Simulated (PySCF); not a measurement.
# CHFO (formyl fluoride): revPBE/def2-TZVPP

What is the vertical singlet–triplet gap of CHFO (formyl fluoride) at revPBE/def2-TZVPP? Input form: a Python script.

The calculation is run with PySCF 2.14.0.

1 further run of the same task is left out (set aside as unsound or not needed).

**The experiment to reproduce.**

From NIST CCCBDB, for the gas: dipole moment 2.02 D.

How close the calculation comes is told below.

## (1) Starting point

The species is CHFO (4 atoms), meant as a singlet with charge 0. As SMILES, `O=CF`. The shape is that of a PBE0-D4/def2-TZVP optimisation.

Bond lengths: O1–C2 1.174 Å, C2–F3 1.336 Å, C2–H4 1.097 Å. Angles: O1–C2–F3 122.9°, O1–C2–H4 127.8°, F3–C2–H4 109.3°.

## (2) A single-point energy at revPBE/def2-TZVPP

job.py

```python
# formyl fluoride
from pyscf import gto, dft

mol = gto.Mole()
mol.atom = '''
O     -0.889340     0.201180     0.827740
C     -0.046400     0.067520     0.021620
F      0.585200    -1.091810    -0.181820
H      0.350540     0.823120    -0.667550
'''
mol.max_memory = 1860
mol.spin = 0
mol.basis = 'def2-tzvpp'
mol.verbose = 3
mol.build()

mf = dft.RKS(mol, xc='revpbe')
mf.conv_tol = 1e-10
mf.grids.level = 5
mf.kernel()
if not mf.converged:
    mf = mf.newton().run(mf.mo_coeff, mf.mo_occ)

e_tot = mf.e_tot
print(f'total energy: {e_tot:.8f} hartree')
```

Run with:

```console
$ OMP_NUM_THREADS=1 python job.py
```

Standard output:

```text
converged SCF energy = -213.802290553734
total energy: -213.80229055 hartree
```

Wall time 11 s (1 thread of Arm Neoverse V1, shared host); peak memory 0.53 GiB.

## (3) The triplet at the same level

input.py

```python
from pyscf import gto, dft

mol = gto.Mole()
mol.atom = 'O -0.889340 0.201180 0.827740; C -0.046400 0.067520 0.021620; F 0.585200 -1.091810 -0.181820; H 0.350540 0.823120 -0.667550'
mol.verbose = 3
mol.max_memory = 1860
mol.basis = 'def2-tzvpp'
mol.charge = 0
mol.spin = 2
mol.build()

ks = dft.UKS(mol, xc='revpbe')
ks.conv_tol = 1e-10
ks.grids.level = 5
ks.kernel()
if not ks.converged:
    ks = ks.newton().run(ks.mo_coeff, ks.mo_occ)

e_tot = ks.e_tot
print(f'total energy: {e_tot:.8f} hartree')
```

Run with:

```console
$ OMP_NUM_THREADS=1 python input.py
```

Standard output:

```text
WARN: HOMO -0.0911608872271437 >= LUMO -0.369024199101926

WARN: HOMO -0.0477269446327142 >= LUMO -0.187374587057548

WARN: HOMO -0.0827515520971112 >= LUMO -0.286875566159068

WARN: HOMO -0.0919240861266211 >= LUMO -0.281720621231692

WARN: HOMO -0.0934939542901425 >= LUMO -0.283763608907549

WARN: HOMO -0.0893890125911305 >= LUMO -0.280011258832019

WARN: HOMO -0.0906078285175091 >= LUMO -0.280711916413523

WARN: HOMO -0.0905610949177209 >= LUMO -0.280603303869484

WARN: HOMO -0.0905755059731774 >= LUMO -0.280610661825119

WARN: HOMO -0.0905781990952583 >= LUMO -0.280614694250588

WARN: HOMO -0.0905772226342414 >= LUMO -0.280614382169311

WARN: HOMO -0.0905781242532768 >= LUMO -0.280615568965484

converged SCF energy = -213.602044379018  <S^2> = 2.0038994  2S+1 = 3.0025985
total energy: -213.60204438 hartree
```

Wall time 22 s (1 thread of Arm Neoverse V1, shared host); peak memory 0.55 GiB.

## (4) Summary of results

Level: revPBE/def2-TZVPP.

| quantity | value |
| --- | --- |
| singlet: total energy | -213.80229 Eh |
| singlet: dipole moment | 1.93 D |
| singlet: HOMO energy | -7.71 eV |
| singlet: LUMO energy | -1.98 eV |
| singlet: HOMO–LUMO gap | 5.73 eV |
| triplet: total energy | -213.60204 Eh |
| triplet: dipole moment | 1.11 D |
| triplet: HOMO energy (highest over α and β) | -2.46 eV |
| triplet: ⟨S²⟩ | 2.004 |
| vertical energy of the triplet above the singlet | 5.449 eV |

What this shows: At this shape the triplet lies 5.45 eV (126 kcal/mol) above the singlet. Mulliken charges (singlet) run from -0.17 on O1 to +0.24 on C2; they depend strongly on the basis. At revPBE/def2-TZVPP: The measured dipole moment is 2.02 D (NIST CCCBDB); the computed value is 0.09 D (5 %) too low.
